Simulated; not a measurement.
# H₂Cl (doublet): from Hartree-Fock to the top rungs at distance Cl1–H2 along a hydrogen transfer = 1.528 Å, cc-pVDZ

Aim: climb from Hartree-Fock through coupled cluster and multireference methods for H₂Cl (doublet) at one geometry and basis, and see what each rung misses.

The runs use an electronic-structure code, Gaussian basis; cc-pVDZ, core rule «outside noble gas», up to 5 orbitals frozen.

To be run: UHF; CCSD(T) on ROHF; CCSD(T) on UHF; BCCD(T) on ROHF; CISD; CCSDT(Q) on ROHF; CCSDT(Q) on UHF; CISDTQ; CCSDTQ on ROHF; CCSDTQ on UHF; CASSCF and MRCISD+Q, 3 electrons in 3 orbitals; CASSCF and NEVPT2, 3 electrons in 3 orbitals; CASSCF and MRCISD+Q, 9 electrons in 6 orbitals; CASSCF and NEVPT2, 9 electrons in 6 orbitals.

### Step 1. The geometry

The geometry derives from fragments relaxed apart (PBE0/def2-TZVP) and kept rigid, so it is no stationary point. A hydrogen atom is moved between rigid fragments.

3 atoms, charge 0, spin multiplicity 2.

Atoms are counted from 1 here; the program's logs count them from 0.

Bond lengths: Cl1–H2 1.528 Å, H2–H3 0.786 Å. Angles: Cl1–H2–H3 180.0°.

In the tables R marks a restricted open-shell determinant and U an unrestricted one; 'pair' is the active space of 3 electrons in 3 orbitals; 'valence' is the active space of 9 electrons in 6 orbitals; energies count from the table's Hartree-Fock row.

### Step 2. UHF

in.yaml

```yaml
crystal:
  periodic: [false, false, false]
  atoms:
    - {symbol: Cl, position_ang: [0.000000, 0.000000, -1.280667]}
    - {symbol: H, position_ang: [0.000000, 0.000000, 0.247333]}
    - {symbol: H, position_ang: [0.000000, 0.000000, 1.033333]}
basis:
  gaussian: {orbitals: cc-pVDZ}
magnetization: {spin_polarized: true, initial_magnetization: 1}
hamiltonian: {xc: hf}
output: {orbitals: {seedname: orbitals}}
```

The run is started by

```
$ dft run in.yaml --threads 1 --pin off --events-out ev --progress --plain --max-ram 3968MiB --backend cpu
```

The log of the run:

```text
Functional definition: HF
  name "HF"
  cite "Fock, Z. Phys. 61, 126 (1930) doi:10.1007/BF01340294"
  parent pbe
  exchange = exact_x
  correlation = 0
280 factors; integrals over basis functions are off by at most 1.1e-3 eV
mean field evaluation 1: about -12531.9699 eV, gradient 7.9e0 eV
mean field evaluation 2: about -12531.9703 eV, gradient 7.9e0 eV
mean field evaluation 4: about -12532.6224 eV, gradient 1.3e0 eV
mean field evaluation 8: about -12532.6497 eV, gradient 5.6e-2 eV
mean field -12532.64977576 eV, -460.5663843241 hartree, gradient 1.7e-5 eV, S^2 0.777867; 0 other end points of the search recorded, 0 dependent functions left out
reference -12532.64977576 eV, -460.5663843241 hartree; 10, 9 occupied and 18, 19 virtual orbitals, 280 factors
Total energy: -12532.64977576 eV, -460.5663843241 hartree
```

Run time: 0.12 s. Hardware: 1 thread of AMD EPYC 7R13, shared host.

From the report: ⟨S²⟩ of the determinant 0.778 (pure doublet: 0.75).

### Step 3. CCSD(T) on ROHF

in.yaml: that of step 2 with these lines changed.

```diff
@@ -8,4 +8,4 @@
   gaussian: {orbitals: cc-pVDZ}
-magnetization: {spin_polarized: true, initial_magnetization: 1}
-hamiltonian: {xc: hf}
-output: {orbitals: {seedname: orbitals}}
+magnetization: {spin_polarized: false, initial_magnetization: 1}
+correlation: {method: ccsd_t, electrons: outside_noble_gas}
+output: {forces: true}
```

Launched as before.

The log of the run, cut to the lines that bear on the results:

```text
Functional definition: HF
  name "HF"
  cite "Fock, Z. Phys. 61, 126 (1930) doi:10.1007/BF01340294"
  parent pbe
[...]
280 factors; integrals over basis functions are off by at most 1.1e-3 eV
[...]
mean field -12532.39888126 eV, -460.5571641213 hartree, gradient 7.7e-7 eV, S^2 0.750000; 3 other end points of the search recorded, 0 dependent functions left out
determinant -12532.39888126 eV, -460.5571641213 hartree, with singles and doubles -12537.36597344 eV, -460.7397013921 hartree
determinant -12531.11967411 eV, -460.5101541255 hartree, with singles and doubles -12535.87770484 eV, -460.6850085298 hartree
5 core orbitals not correlated: weight in the atoms' cores, before any rotation towards them, 1.000 or more for the frozen orbitals, at most 0.000 for the correlated occupied ones
reference -12532.39888126 eV, -460.5571641213 hartree; 5, 4 occupied and 18, 19 virtual orbitals, 280 factors
second order -4.24355713 eV of doubles, -0.13013404 eV of singles
cycle   1  -4.96709148 eV  change    7.0e-7 eV  update   1.9e-4
[...]
cycle   7  -4.96710228 eV  change    1.9e-7 eV  update   3.5e-7
perturbative correction -0.07061662 eV, -0.0025951131 hartree
[...]
Total energy: -12537.43660016 eV, -460.7422968763 hartree
Atom 0 at     0.000000     0.000000    -1.280667 Å, force    -0.000000     0.000000    -1.394592 eV/Å
Atom 1 at     0.000000     0.000000     0.247333 Å, force     0.000000    -0.000000    -0.347148 eV/Å
Atom 2 at     0.000000     0.000000     1.033333 Å, force    -0.000000     0.000000     1.741739 eV/Å
Dipole moment:     0.000000    -0.000000     0.225930 e Å
```

It took 0.82 s on 1 thread of AMD EPYC 7R13, shared host.

From the report: correlation -5.0377 eV; T1 0.021; largest double amplitude 0.05.

### Step 4. CCSD(T) on UHF

in.yaml: that of step 3 with these lines changed.

```diff
@@ -8,3 +8,3 @@
   gaussian: {orbitals: cc-pVDZ}
-magnetization: {spin_polarized: false, initial_magnetization: 1}
+magnetization: {spin_polarized: true, initial_magnetization: 1}
 correlation: {method: ccsd_t, electrons: outside_noble_gas}
```

The command is unchanged.

The log of the run, cut to the lines that bear on the results:

```text
Functional definition: HF
  name "HF"
  cite "Fock, Z. Phys. 61, 126 (1930) doi:10.1007/BF01340294"
  parent pbe
[...]
280 factors; integrals over basis functions are off by at most 1.1e-3 eV
[...]
mean field -12532.64977576 eV, -460.5663843241 hartree, gradient 1.8e-6 eV, S^2 0.777867; 1 other end points of the search recorded, 0 dependent functions left out
determinant -12532.64977576 eV, -460.5663843241 hartree, with singles and doubles -12537.36972394 eV, -460.7398392206 hartree
determinant -12531.23321199 eV, -460.5143265657 hartree, with singles and doubles -12535.88048427 eV, -460.6851106719 hartree
5 core orbitals not correlated: weight in the atoms' cores, before any rotation towards them, 1.000 or more for the frozen orbitals, at most 0.000 for the correlated occupied ones
reference -12532.64977576 eV, -460.5663843241 hartree; 5, 4 occupied and 18, 19 virtual orbitals, 280 factors
second order -4.09239808 eV of doubles, -0.00000000 eV of singles
cycle   1  -4.71989924 eV  change    4.9e-5 eV  update   2.3e-4
[...]
cycle   6  -4.71990993 eV  change   -1.6e-6 eV  update   5.2e-7
perturbative correction -0.06672906 eV, -0.0024522477 hartree
[...]
Total energy: -12537.43641475 eV, -460.7422900626 hartree
Atom 0 at     0.000000     0.000000    -1.280667 Å, force    -0.000000     0.000000    -1.395284 eV/Å
Atom 1 at     0.000000     0.000000     0.247333 Å, force    -0.000000     0.000000    -0.344120 eV/Å
Atom 2 at     0.000000     0.000000     1.033333 Å, force     0.000000     0.000000     1.739404 eV/Å
Dipole moment:     0.000000     0.000000     0.225798 e Å
```

Run time: 0.73 s. Hardware: 1 thread of AMD EPYC 7R13, shared host.

From the report: ⟨S²⟩ of the determinant 0.778 (pure doublet: 0.75); correlation -4.7866 eV; T1 0.011; largest double amplitude 0.05.

### Step 5. BCCD(T) on ROHF

in.yaml: that of step 4 with these lines changed.

```diff
@@ -8,4 +8,3 @@
   gaussian: {orbitals: cc-pVDZ}
-magnetization: {spin_polarized: true, initial_magnetization: 1}
-correlation: {method: ccsd_t, electrons: outside_noble_gas}
-output: {forces: true}
+magnetization: {spin_polarized: false, initial_magnetization: 1}
+correlation: {method: bccd_t, electrons: outside_noble_gas}
```

Same command.

The log of the run, cut to the lines that bear on the results:

```text
Functional definition: HF
  name "HF"
  cite "Fock, Z. Phys. 61, 126 (1930) doi:10.1007/BF01340294"
  parent pbe
[...]
280 factors; integrals over basis functions are off by at most 1.1e-3 eV
[...]
mean field -12532.39888126 eV, -460.5571641213 hartree, gradient 7.7e-7 eV, S^2 0.750000; 3 other end points of the search recorded, 0 dependent functions left out
determinant -12532.39888126 eV, -460.5571641213 hartree, with singles and doubles -12537.36597344 eV, -460.7397013921 hartree
determinant -12531.11967411 eV, -460.5101541255 hartree, with singles and doubles -12535.87770484 eV, -460.6850085298 hartree
5 core orbitals not correlated: weight in the atoms' cores, before any rotation towards them, 1.000 or more for the frozen orbitals, at most 0.000 for the correlated occupied ones
reference -12532.39888126 eV, -460.5571641213 hartree; 5, 4 occupied and 18, 19 virtual orbitals, 280 factors
second order -4.24355713 eV of doubles, -0.13013404 eV of singles
cycle   1  -4.97060520 eV  change   -3.5e-3 eV  update   4.4e-3
[...]
cycle   8  -4.96735257 eV  change   -2.8e-6 eV  update   2.6e-6
perturbative correction -0.07010362 eV, -0.0025762605 hartree
Total energy: -12537.43633745 eV, -460.7422872216 hartree
```

It took 0.76 s on 1 thread of AMD EPYC 7R13, shared host.

From the report: correlation -5.0375 eV; largest double amplitude 0.05.

### Step 6. CISD

in.yaml: that of step 5 with these lines changed.

```diff
@@ -9,2 +9,2 @@
 magnetization: {spin_polarized: false, initial_magnetization: 1}
-correlation: {method: bccd_t, electrons: outside_noble_gas}
+correlation: {active_space: {ras: {orbitals: [4, 1, 18], electrons: 9, max_holes: 2, max_particles: 2}, fixed_orbitals: true}}
```

Same command.

The log of the run:

```text
Functional definition: HF
  name "HF"
  cite "Fock, Z. Phys. 61, 126 (1930) doi:10.1007/BF01340294"
  parent pbe
  exchange = exact_x
  correlation = 0
280 factors; integrals over basis functions are off by at most 1.1e-3 eV
mean field evaluation 1: about -12531.8831 eV, gradient 8.6e0 eV
mean field evaluation 2: about -12531.8834 eV, gradient 8.6e0 eV
mean field evaluation 4: about -12532.3724 eV, gradient 9.2e-1 eV
mean field evaluation 8: about -12532.3989 eV, gradient 8.5e-3 eV
mean field evaluation 16: about -12532.3960 eV, gradient 6.7e-1 eV
mean field -12532.39888126 eV, -460.5571641213 hartree, gradient 7.7e-7 eV, S^2 0.750000; 2 other end points of the search recorded, 0 dependent functions left out
reference -12532.39888126 eV, -460.5571641213 hartree; 10, 9 occupied and 18, 19 virtual orbitals, 280 factors
state -12537.13094303 eV, -460.7310641837 hartree
Total energy: -12537.13094303 eV, -460.7310641837 hartree
```

Run time: 0.57 s. Hardware: 1 thread of AMD EPYC 7R13, shared host.

From the report: 3,800 determinants.

### Step 7. CCSDT(Q) on ROHF

in.yaml: that of step 6 with these lines changed.

```diff
@@ -9,2 +9,2 @@
 magnetization: {spin_polarized: false, initial_magnetization: 1}
-correlation: {active_space: {ras: {orbitals: [4, 1, 18], electrons: 9, max_holes: 2, max_particles: 2}, fixed_orbitals: true}}
+correlation: {method: ccsdt_q, electrons: outside_noble_gas}
```

Launched as before.

The log of the run, cut to the lines that bear on the results:

```text
Functional definition: HF
  name "HF"
  cite "Fock, Z. Phys. 61, 126 (1930) doi:10.1007/BF01340294"
  parent pbe
[...]
471 factors; integrals over basis functions are off by at most 2.4e-7 eV
[...]
mean field -12532.39889326 eV, -460.5571645624 hartree, gradient 7.7e-7 eV, S^2 0.750000; 3 other end points of the search recorded, 0 dependent functions left out
determinant -12532.39889326 eV, -460.5571645624 hartree, with singles and doubles -12537.36600232 eV, -460.7397024532 hartree
determinant -12531.11968577 eV, -460.5101545540 hartree, with singles and doubles -12535.87772314 eV, -460.6850092021 hartree
5 core orbitals not correlated: weight in the atoms' cores, before any rotation towards them, 1.000 or more for the frozen orbitals, at most 0.000 for the correlated occupied ones
reference -12532.39889326 eV, -460.5571645624 hartree; 5, 4 occupied and 18, 19 virtual orbitals, 471 factors
second order -4.24358245 eV of doubles, -0.13013390 eV of singles
cycle   1  -4.82420721 eV  change   -4.5e-1 eV  update   4.8e-2
[...]
cycle  12  -5.04700516 eV  change   -1.9e-7 eV  update   6.9e-7
perturbative correction -0.00631406 eV, -0.0002320375 hartree
Total energy: -12537.45221249 eV, -460.7428706185 hartree
```

Wall time 4.1 s (1 thread of AMD EPYC 7R13, shared host).

From the report: correlation -5.0533 eV; T1 0.020; largest double amplitude 0.06.

### Step 8. CCSDT(Q) on UHF

in.yaml: that of step 7 with these lines changed.

```diff
@@ -8,3 +8,3 @@
   gaussian: {orbitals: cc-pVDZ}
-magnetization: {spin_polarized: false, initial_magnetization: 1}
+magnetization: {spin_polarized: true, initial_magnetization: 1}
 correlation: {method: ccsdt_q, electrons: outside_noble_gas}
```

Launched as before.

The log of the run, cut to the lines that bear on the results:

```text
Functional definition: HF
  name "HF"
  cite "Fock, Z. Phys. 61, 126 (1930) doi:10.1007/BF01340294"
  parent pbe
[...]
471 factors; integrals over basis functions are off by at most 2.4e-7 eV
[...]
mean field -12532.64978768 eV, -460.5663847620 hartree, gradient 1.8e-6 eV, S^2 0.777867; 1 other end points of the search recorded, 0 dependent functions left out
determinant -12532.64978768 eV, -460.5663847620 hartree, with singles and doubles -12537.36975280 eV, -460.7398402808 hartree
determinant -12531.23322378 eV, -460.5143269990 hartree, with singles and doubles -12535.88050279 eV, -460.6851113526 hartree
5 core orbitals not correlated: weight in the atoms' cores, before any rotation towards them, 1.000 or more for the frozen orbitals, at most 0.000 for the correlated occupied ones
reference -12532.64978768 eV, -460.5663847620 hartree; 5, 4 occupied and 18, 19 virtual orbitals, 471 factors
second order -4.09242295 eV of doubles, -0.00000000 eV of singles
cycle   1  -4.55540384 eV  change   -4.6e-1 eV  update   4.8e-2
[...]
cycle  12  -4.79641103 eV  change    1.0e-6 eV  update   1.1e-6
perturbative correction -0.00614394 eV, -0.0002257857 hartree
Total energy: -12537.45234265 eV, -460.7428754018 hartree
```

It took 3.5 s on 1 thread of AMD EPYC 7R13, shared host.

From the report: ⟨S²⟩ of the determinant 0.778 (pure doublet: 0.75); correlation -4.8026 eV; T1 0.011; largest double amplitude 0.06.

### Step 9. CISDTQ

in.yaml: that of step 8 with these lines changed.

```diff
@@ -8,3 +8,3 @@
   gaussian: {orbitals: cc-pVDZ}
-magnetization: {spin_polarized: true, initial_magnetization: 1}
-correlation: {method: ccsdt_q, electrons: outside_noble_gas}
+magnetization: {spin_polarized: false, initial_magnetization: 1}
+correlation: {active_space: {ras: {orbitals: [4, 1, 18], electrons: 9, max_holes: 4, max_particles: 4}, fixed_orbitals: true}}
```

The run is started by

```
$ dft run in.yaml --threads 2 --pin off --events-out ev --progress --plain --max-ram 23808MiB --backend cuda --devices 0, --max-vram 18GiB
```

The log of the run:

```text
Functional definition: HF
  name "HF"
  cite "Fock, Z. Phys. 61, 126 (1930) doi:10.1007/BF01340294"
  parent pbe
  exchange = exact_x
  correlation = 0
280 factors; integrals over basis functions are off by at most 1.1e-3 eV
mean field evaluation 1: about -12531.8831 eV, gradient 8.6e0 eV
mean field evaluation 2: about -12531.8834 eV, gradient 8.6e0 eV
mean field evaluation 4: about -12532.3723 eV, gradient 9.2e-1 eV
mean field evaluation 8: about -12532.3989 eV, gradient 8.5e-3 eV
mean field evaluation 16: about -12532.3960 eV, gradient 6.6e-1 eV
mean field -12532.39888126 eV, -460.5571641213 hartree, gradient 7.8e-7 eV, S^2 0.750000; 2 other end points of the search recorded, 0 dependent functions left out
reference -12532.39888126 eV, -460.5571641213 hartree; 10, 9 occupied and 18, 19 virtual orbitals, 280 factors
state -12537.44434401 eV, -460.7425814574 hartree
Total energy: -12537.44434401 eV, -460.7425814574 hartree
```

Run time: 2.5 s. Hardware: 1 × H100 (card shared with other runs) with 2 threads of AMD EPYC 7R13, shared host; peak host memory 0.8 GiB.

From the report: 937,310 determinants.

### Step 10. CCSDTQ on ROHF

in.yaml: that of step 9 with these lines changed.

```diff
@@ -9,2 +9,2 @@
 magnetization: {spin_polarized: false, initial_magnetization: 1}
-correlation: {active_space: {ras: {orbitals: [4, 1, 18], electrons: 9, max_holes: 4, max_particles: 4}, fixed_orbitals: true}}
+correlation: {method: ccsdtq, electrons: outside_noble_gas}
```

The command is unchanged.

The log of the run, cut to the lines that bear on the results:

```text
Functional definition: HF
  name "HF"
  cite "Fock, Z. Phys. 61, 126 (1930) doi:10.1007/BF01340294"
  parent pbe
[...]
471 factors; integrals over basis functions are off by at most 2.4e-7 eV
[...]
mean field -12532.39889326 eV, -460.5571645624 hartree, gradient 7.7e-7 eV, S^2 0.750000; 3 other end points of the search recorded, 0 dependent functions left out
determinant -12532.39889326 eV, -460.5571645624 hartree, with singles and doubles -12537.36600204 eV, -460.7397024430 hartree
determinant -12531.11968577 eV, -460.5101545540 hartree, with singles and doubles -12535.87772303 eV, -460.6850091981 hartree
5 core orbitals not correlated: weight in the atoms' cores, before any rotation towards them, 1.000 or more for the frozen orbitals, at most 0.000 for the correlated occupied ones
reference -12532.39889326 eV, -460.5571645624 hartree; 5, 4 occupied and 18, 19 virtual orbitals, 471 factors
second order -4.24358245 eV of doubles, -0.13013390 eV of singles
cycle   1  -4.82420853 eV  change   -4.5e-1 eV  update   4.8e-2
[...]
cycle  13  -5.05368994 eV  change   -3.5e-7 eV  update   4.5e-7
Total energy: -12537.45258320 eV, -460.7428842422 hartree
```

It took 9 s on 1 × H100 (card shared with other runs) with 2 threads of AMD EPYC 7R13, shared host; peak host memory 0.84 GiB.

From the report: correlation -5.0537 eV; T1 0.020; largest double amplitude 0.06.

### Step 11. CCSDTQ on UHF

in.yaml: that of step 10 with these lines changed.

```diff
@@ -8,3 +8,3 @@
   gaussian: {orbitals: cc-pVDZ}
-magnetization: {spin_polarized: false, initial_magnetization: 1}
+magnetization: {spin_polarized: true, initial_magnetization: 1}
 correlation: {method: ccsdtq, electrons: outside_noble_gas}
```

Launched as before.

The log of the run, cut to the lines that bear on the results:

```text
Functional definition: HF
  name "HF"
  cite "Fock, Z. Phys. 61, 126 (1930) doi:10.1007/BF01340294"
  parent pbe
[...]
471 factors; integrals over basis functions are off by at most 2.4e-7 eV
[...]
mean field -12532.64978768 eV, -460.5663847620 hartree, gradient 1.8e-6 eV, S^2 0.777867; 1 other end points of the search recorded, 0 dependent functions left out
determinant -12532.64978768 eV, -460.5663847620 hartree, with singles and doubles -12537.36975274 eV, -460.7398402788 hartree
determinant -12531.23322378 eV, -460.5143269990 hartree, with singles and doubles -12535.88050262 eV, -460.6851113461 hartree
5 core orbitals not correlated: weight in the atoms' cores, before any rotation towards them, 1.000 or more for the frozen orbitals, at most 0.000 for the correlated occupied ones
reference -12532.64978768 eV, -460.5663847620 hartree; 5, 4 occupied and 18, 19 virtual orbitals, 471 factors
second order -4.09242295 eV of doubles, -0.00000000 eV of singles
cycle   1  -4.55540521 eV  change   -4.6e-1 eV  update   4.8e-2
[...]
cycle  14  -4.80297593 eV  change   -4.2e-7 eV  update   2.9e-7
Total energy: -12537.45276361 eV, -460.7428908720 hartree
```

Run time: 11 s. Hardware: 1 × H100 (card shared with other runs) with 2 threads of AMD EPYC 7R13, shared host; peak host memory 0.85 GiB.

From the report: ⟨S²⟩ of the determinant 0.778 (pure doublet: 0.75); correlation -4.8030 eV; T1 0.011; largest double amplitude 0.06.

### Step 12. CASSCF and MRCISD+Q, 3 electrons in 3 orbitals

in.yaml: that of step 11 with these lines changed.

```diff
@@ -8,3 +8,3 @@
   gaussian: {orbitals: cc-pVDZ}
-magnetization: {spin_polarized: true, initial_magnetization: 1}
-correlation: {method: ccsdtq, electrons: outside_noble_gas}
+magnetization: {spin_polarized: false, initial_magnetization: 1}
+correlation: {method: fic_mrcisd_q, electrons: outside_noble_gas, active_space: {window: {electrons: 3, orbitals: 3}}}
```

The run is started by

```
$ dft run in.yaml --threads 1 --pin off --events-out ev --progress --plain --max-ram 3968MiB --backend cpu
```

The log of the run, cut to the lines that bear on the results:

```text
Functional definition: HF
  name "HF"
  cite "Fock, Z. Phys. 61, 126 (1930) doi:10.1007/BF01340294"
  parent pbe
[...]
280 factors; integrals over basis functions are off by at most 1.1e-3 eV
[...]
mean field -12532.39888126 eV, -460.5571641213 hartree, gradient 7.7e-7 eV, S^2 0.750000; 2 other end points of the search recorded, 0 dependent functions left out
reference -12532.39888126 eV, -460.5571641213 hartree; 10, 9 occupied and 18, 19 virtual orbitals, 280 factors
state -12533.04718430 eV, -460.5809888184 hartree
contracted CI cycle   1: correlation 0.00000000 eV, 0.0000000000 hartree, residual 1.76e1 eV
contracted CI cycle   2: correlation -4.07431202 eV, -0.1497282050 hartree, residual 2.34e0 eV
contracted CI cycle   3: correlation -4.15417516 eV, -0.1526631214 hartree, residual 5.36e-1 eV
contracted CI cycle   4: correlation -4.15834658 eV, -0.1528164180 hartree, residual 1.25e-1 eV
contracted CI cycle   5: correlation -4.15858008 eV, -0.1528249992 hartree, residual 4.44e-2 eV
contracted CI cycle   6: correlation -4.15860839 eV, -0.1528260396 hartree, residual 1.58e-2 eV
contracted CI cycle   7: correlation -4.15861202 eV, -0.1528261730 hartree, residual 4.97e-3 eV
contracted CI cycle   8: correlation -4.15861242 eV, -0.1528261875 hartree, residual 1.53e-3 eV
contracted CI cycle   9: correlation -4.15861245 eV, -0.1528261888 hartree, residual 4.38e-4 eV
state -12533.04718430 eV, -460.5809888184 hartree; corrected -12537.45380500 eV, -460.7429291422 hartree
Total energy: -12537.45380500 eV, -460.7429291422 hartree
```

Run time: 0.45 s. Hardware: 1 thread of AMD EPYC 7R13, shared host.

From the report: 9 determinants; active occupations 1.97, 1.00, 0.03.

(Continued in part 2 of 2.)
